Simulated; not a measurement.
With plane-wave PAW PBE, NaI in the rock salt structure (Fm-3m) relaxes to a = 6.529 Å. Na has 6 nearest neighbours from 3.26 Å (octahedral); I has 6 nearest neighbours from 3.26 Å (octahedral). Against the elements it lies at -1.28 eV/atom, with no fitted shifts.

It is gapped at this level: 3.58 eV (direct). The valence maximum lies at Γ and the conduction minimum at Γ.

Measured, for comparison: gap (eV) 5.90 [temperature not stated; as given in arXiv:2211.14644] against 3.58 (no spin–orbit coupling); a (Å) 6.409 [0 K or low temperature; as given in Klaus Doll, Hermann Stoll, Physical review. B, Condensed matter (1998), arXiv:cond-mat/9801031] against 6.529; ΔH_f (eV/atom) -1.49 [room temperature; 298 K; as given in McBride, Gordon, Reno, NASA TM-4513 (1993)] against -1.28. The calculation is for a static lattice.

The PBE relaxation kept the symmetry of its start. The references are the lowest solids computed at this level, not always the standard phases. Spin–orbit coupling is left out wherever it is not named.

Potentials: the later of the program's two PAW sets.
